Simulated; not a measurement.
# C4H11N: single points with varied inputs, part 2 of 2

Gaussian basis; the settings change from run to run.

### 8 PBE/6-31++G**

Set apart from the defaults: D3(BJ) dispersion.

File in.yaml:

```yaml
crystal:
  periodic: [false, false, false]
  atoms:
    - {symbol: C, position_ang: [-1.086151, 0.747773, 1.486074]}
    - {symbol: C, position_ang: [0.330646, 0.713738, 0.941831]}
    - {symbol: C, position_ang: [0.708299, -0.632220, 0.339624]}
    - {symbol: N, position_ang: [-0.143974, -1.007771, -0.772598]}
    - {symbol: C, position_ang: [0.129770, -0.284264, -1.993695]}
    - {symbol: H, position_ang: [-1.806284, 0.503847, 0.703270]}
    - {symbol: H, position_ang: [-1.334232, 1.731848, 1.890274]}
    - {symbol: H, position_ang: [-1.213968, 0.015233, 2.288641]}
    - {symbol: H, position_ang: [1.047988, 0.940517, 1.737538]}
    - {symbol: H, position_ang: [0.461108, 1.501044, 0.191531]}
    - {symbol: H, position_ang: [1.775023, -0.606377, 0.050867]}
    - {symbol: H, position_ang: [0.605084, -1.402558, 1.111244]}
    - {symbol: H, position_ang: [-0.063118, -2.000605, -0.940311]}
    - {symbol: H, position_ang: [1.193121, -0.299133, -2.289582]}
    - {symbol: H, position_ang: [-0.166903, 0.762356, -1.890264]}
    - {symbol: H, position_ang: [-0.459310, -0.706228, -2.810142]}
basis:
  gaussian: {orbitals: "6-31++G**"}
hamiltonian: {xc: {name: PBE}, dispersion: d3bj}
output: {forces: true}
```

Command:

```
dft run in.yaml --threads 4 --pin off --events-out ev --progress --plain --max-ram 10444MiB
```

Output, cut to the lines that bear on the results:

```text
Functional definition: PBE
  name "PBE"
  cite "Perdew, Burke & Ernzerhof, Phys. Rev. Lett. 77, 3865 (1996) doi:10.1103/PhysRevLett.77.3865"
  parent pbe
[...]
1666 factors; their error is unknown
[...]
mean field -5809.84372138 eV, -213.5078187070 hartree, gradient 1.2e-5 eV, S^2 0.000000; 0 other end points of the search recorded, 0 dependent functions left out
[...]
reference -5809.84381930 eV, -213.5078223058 hartree; 21, 21 occupied and 140, 140 virtual orbitals, 1666 factors
Total energy: -5810.15814101 eV, -213.5193734153 hartree
Atom 0 at    -1.086151     0.747773     1.486074 Å, force    -0.034348     0.047984     0.027032 eV/Å
Atom 1 at     0.330646     0.713738     0.941831 Å, force    -0.007772     0.036347     0.030829 eV/Å
Atom 2 at     0.708299    -0.632220     0.339624 Å, force     0.073117    -0.011544     0.092510 eV/Å
[...]
Atom 6 at    -1.334232     1.731848     1.890274 Å, force    -0.089111     0.305524     0.134425 eV/Å
Atom 7 at    -1.213968     0.015233     2.288641 Å, force    -0.052060    -0.229683     0.249854 eV/Å
Atom 8 at     1.047988     0.940517     1.737538 Å, force     0.234748     0.077537     0.242505 eV/Å
Atom 9 at     0.461108     1.501044     0.191531 Å, force     0.053698     0.260339    -0.231465 eV/Å
Atom 10 at     1.775023    -0.606377     0.050867 Å, force     0.385436     0.006447    -0.093832 eV/Å
Atom 11 at     0.605084    -1.402558     1.111244 Å, force    -0.029377    -0.244975     0.246579 eV/Å
Atom 12 at    -0.063118    -2.000605    -0.940311 Å, force     0.010962    -0.514924    -0.083401 eV/Å
Atom 13 at     1.193121    -0.299133    -2.289582 Å, force     0.370941     0.013269    -0.118627 eV/Å
Atom 14 at    -0.166903     0.762356    -1.890264 Å, force    -0.093467     0.334447     0.022410 eV/Å
Atom 15 at    -0.459310    -0.706228    -2.810142 Å, force    -0.184395    -0.120931    -0.260564 eV/Å
Dipole moment:     0.161524    -0.095714    -0.075125 e Å
```

Run time: 1.2 s. Hardware: 4 threads of INTEL XEON PLATINUM 8581C at 2.30GHz, shared host.

Largest force 0.522 eV/Å, dipole 0.97 D.

### 9 CAM-B3LYP/6-31++G**

Set apart from the defaults: atoms shaken by 0.03 Å, D4 dispersion.

File in.yaml:

```yaml
crystal:
  periodic: [false, false, false]
  atoms:
    - {symbol: C, position_ang: [-1.079395, 0.759114, 1.531216]}
    - {symbol: C, position_ang: [0.357391, 0.729854, 0.947097]}
    - {symbol: C, position_ang: [0.719837, -0.586962, 0.315063]}
    - {symbol: N, position_ang: [-0.111371, -1.012401, -0.776581]}
    - {symbol: C, position_ang: [0.113665, -0.288857, -1.989095]}
    - {symbol: H, position_ang: [-1.823731, 0.503771, 0.737857]}
    - {symbol: H, position_ang: [-1.351900, 1.718288, 1.962209]}
    - {symbol: H, position_ang: [-1.251776, 0.037065, 2.295308]}
    - {symbol: H, position_ang: [1.066540, 0.943975, 1.720678]}
    - {symbol: H, position_ang: [0.459589, 1.474824, 0.160764]}
    - {symbol: H, position_ang: [1.686719, -0.552477, 0.071909]}
    - {symbol: H, position_ang: [0.601525, -1.351917, 1.107223]}
    - {symbol: H, position_ang: [-0.066082, -1.958624, -0.903149]}
    - {symbol: H, position_ang: [1.169881, -0.269478, -2.295525]}
    - {symbol: H, position_ang: [-0.171061, 0.775271, -1.903578]}
    - {symbol: H, position_ang: [-0.449298, -0.733747, -2.829994]}
basis:
  gaussian: {orbitals: "6-31++G**"}
hamiltonian: {xc: {name: CAM-B3LYP}, dispersion: d4}
output: {forces: true}
```

The command is unchanged.

Output, cut to the lines that bear on the results:

```text
Functional definition: CAM-B3LYP
  name "CAM-B3LYP"
  cite "Yanai, Tew & Handy, Chem. Phys. Lett. 393, 51 (2004) doi:10.1016/j.cplett.2004.06.011"
  cite "Iikura, Tsuneda, Yanai & Hirao, J. Chem. Phys. 115, 3540 (2001) doi:10.1063/1.1383587"
  cite "Becke, Phys. Rev. A 38, 3098 (1988) doi:10.1103/PhysRevA.38.3098"
  cite "Lee, Yang & Parr, Phys. Rev. B 37, 785 (1988) doi:10.1103/PhysRevB.37.785"
  cite "Vosko, Wilk & Nusair, Can. J. Phys. 58, 1200 (1980) doi:10.1139/p80-159"
[...]
  # Exact exchange under (alpha + beta erf(omega r))/r, Becke's under what is left of 1/r.
[...]
1475 factors; integrals over basis functions are off by at most 1.3e-3 eV
494 factors; integrals over basis functions are off by at most 1.6e-5 eV
[...]
mean field -5814.20931288 eV, -213.6682512356 hartree, gradient 4.3e-5 eV, S^2 0.000000; 0 other end points of the search recorded, 0 dependent functions left out
[...]
Atom 6 at    -1.351900     1.718288     1.962209 Å, force     0.082582     0.346686    -0.067088 eV/Å
Atom 7 at    -1.251776     0.037065     2.295308 Å, force     0.224977    -0.854667     0.807460 eV/Å
Atom 8 at     1.066540     0.943975     1.720678 Å, force     0.629003     0.244990     0.504895 eV/Å
Atom 9 at     0.459589     1.474824     0.160764 Å, force    -0.026881     0.558729     0.108201 eV/Å
Atom 10 at     1.686719    -0.552477     0.071909 Å, force     4.435047     0.056945    -1.243472 eV/Å
Atom 11 at     0.601525    -1.351917     1.107223 Å, force     0.185517     0.079092    -0.231497 eV/Å
Atom 12 at    -0.066082    -1.958624    -0.903149 Å, force     0.161852    -2.944594    -0.448651 eV/Å
Atom 13 at     1.169881    -0.269478    -2.295525 Å, force     0.262832    -0.084575    -0.055165 eV/Å
Atom 14 at    -0.171061     0.775271    -1.903578 Å, force    -0.189713    -0.403992     0.048227 eV/Å
Atom 15 at    -0.449298    -0.733747    -2.829994 Å, force     0.057770     0.214126     0.383589 eV/Å
Dipole moment:     0.195355    -0.097984    -0.065136 e Å
```

It took 2.2 s on 4 threads of INTEL XEON PLATINUM 8581C at 2.30GHz, shared host; peak memory 0.5 GiB.

Largest force 4.606 eV/Å, dipole 1.10 D.

### 10 B2PLYP/cc-pVTZ-DK

Options: atoms shaken by 0.03 Å, density fitting with def2-universal-jkfit.

File in.yaml:

```yaml
crystal:
  periodic: [false, false, false]
  atoms:
    - {symbol: C, position_ang: [-1.072771, 0.774676, 1.491120]}
    - {symbol: C, position_ang: [0.370995, 0.664628, 0.961775]}
    - {symbol: C, position_ang: [0.665794, -0.593928, 0.348417]}
    - {symbol: N, position_ang: [-0.167156, -1.054487, -0.801553]}
    - {symbol: C, position_ang: [0.176530, -0.276259, -2.005889]}
    - {symbol: H, position_ang: [-1.761193, 0.477414, 0.713751]}
    - {symbol: H, position_ang: [-1.374764, 1.744865, 1.881261]}
    - {symbol: H, position_ang: [-1.186694, 0.088161, 2.252015]}
    - {symbol: H, position_ang: [1.039466, 0.929215, 1.790761]}
    - {symbol: H, position_ang: [0.402360, 1.510318, 0.198154]}
    - {symbol: H, position_ang: [1.791085, -0.617763, 0.070560]}
    - {symbol: H, position_ang: [0.578257, -1.358539, 1.122422]}
    - {symbol: H, position_ang: [-0.111012, -1.998412, -0.885620]}
    - {symbol: H, position_ang: [1.163314, -0.307021, -2.309953]}
    - {symbol: H, position_ang: [-0.199782, 0.839229, -1.921736]}
    - {symbol: H, position_ang: [-0.469319, -0.703772, -2.836725]}
basis:
  gaussian: {orbitals: cc-pVTZ-DK, fitting: {mean_field: def2-universal-jkfit}}
hamiltonian: {xc: {name: B2PLYP}}
output: {forces: true}
```

The command is unchanged.

Output, cut to the lines that bear on the results:

```text
Functional definition: B2PLYP
  name "B2PLYP"
  cite "Grimme, J. Chem. Phys. 124, 034108 (2006) doi:10.1063/1.2148954"
  cite "Becke, Phys. Rev. A 38, 3098 (1988) doi:10.1103/PhysRevA.38.3098"
  cite "Lee, Yang & Parr, Phys. Rev. B 37, 785 (1988) doi:10.1103/PhysRevB.37.785"
[...]
575 factors; integrals over basis functions are off by at most 1.0e0 eV
[...]
mean field -5807.43339293 eV, -213.4192407704 hartree, gradient 5.1e-6 eV, S^2 0.000000; 0 other end points of the search recorded, 0 dependent functions left out
5 core orbitals not correlated: weight in the atoms' cores, before any rotation towards them, 1.000 or more for the frozen orbitals, at most 0.000 for the correlated occupied ones
reference -5807.43358204 eV, -213.4192477200 hartree; 16, 16 occupied and 283, 283 virtual orbitals, 575 factors
second order -30.40037882 eV of doubles, -0.00000000 eV of singles
[...]
Atom 6 at    -1.374764     1.744865     1.881261 Å, force     0.340643     0.126082    -0.170068 eV/Å
Atom 7 at    -1.186694     0.088161     2.252015 Å, force    -0.416680    -1.537415     1.851404 eV/Å
Atom 8 at     1.039466     0.929215     1.790761 Å, force     0.181378    -0.267165    -0.469029 eV/Å
Atom 9 at     0.402360     1.510318     0.198154 Å, force     0.607949    -0.903512     0.850950 eV/Å
Atom 10 at     1.791085    -0.617763     0.070560 Å, force    -1.409682     0.062107     0.206634 eV/Å
Atom 11 at     0.578257    -1.358539     1.122422 Å, force    -0.059912    -0.246482    -0.011379 eV/Å
Atom 12 at    -0.111012    -1.998412    -0.885620 Å, force     0.424937    -3.029962    -0.657143 eV/Å
Atom 13 at     1.163314    -0.307021    -2.309953 Å, force     2.279727     0.020553    -0.416911 eV/Å
Atom 14 at    -0.199782     0.839229    -1.921736 Å, force     0.933489    -2.230237     0.071613 eV/Å
Atom 15 at    -0.469319    -0.703772    -2.836725 Å, force     0.884769     0.559625     0.742063 eV/Å
Dipole moment:     0.162975    -0.100937    -0.048205 e Å
```

It took 6.5 s on 4 threads of INTEL XEON PLATINUM 8581C at 2.30GHz, shared host; peak memory 0.79 GiB.

Largest force 5.351 eV/Å, dipole 0.95 D.

### 11 The runs in one table

| level | charge | multiplicity | geometry | functions | energy (eV) | time |
| --- | --- | --- | --- | --- | --- | --- |
| B97/cc-pVTZ | 0 | 3 | relaxed | 304 | -5811.543 | 10 s |
| SVWN5/6-31G* | 0 | 1 | relaxed | 97 | -5763.765 | 0.45 s |
| B3LYP5/6-31++G** | 0 | 1 | shaken | 161 | -5791.237 | 2.3 s |
| PBE-QIDH/cc-pVTZ | 0 | 1 | relaxed | 304 | -5811.712 | 12 s |
| RPBE/STO-3G | -1 | 2 | shaken | 36 | -5736.684 | 3.2 s |
| B2PLYP/STO-3G | 0 | 1 | relaxed | 36 | -5735.663 | 1 s |
| PBE/6-31++G** | 0 | 1 | relaxed | 161 | -5810.158 | 1.2 s |
| CAM-B3LYP/6-31++G** | 0 | 1 | shaken | 161 | -5814.447 | 2.2 s |
| B2PLYP/cc-pVTZ-DK | 0 | 1 | shaken | 304 | -5815.642 | 6.5 s |

### 12 Summary of results

The summary covers parts 1 to 2.

| quantity | value |
| --- | --- |
| runs | 9 |
| quickest | SVWN5/6-31G*, 0.45 s |
| slowest | PBE-QIDH/cc-pVTZ, 12 s |
| spread of total energies, same state and geometry | 76.0 eV |
| dipole, same state and geometry | 0.97 to 1.09 D |

Run time spans a factor of 26, from SVWN5/6-31G* to PBE-QIDH/cc-pVTZ. The jobs differ in tasks and options as well as level. The totals spread over 76 eV; they can't be compared across methods or bases. At the PBE0-D4/def2-TZVP geometry and in the same state, runs without warnings or point charges leave forces up to 2.27 eV/Å (B2PLYP/STO-3G), against 72.1 eV/Å where the atoms were moved. At that geometry and state the dipole changes by 12 % between the lowest and highest value.

Hardware used for the timed runs behind this: 4 threads of Intel Xeon Platinum 8581C. The machines were shared, and the program was a development build.
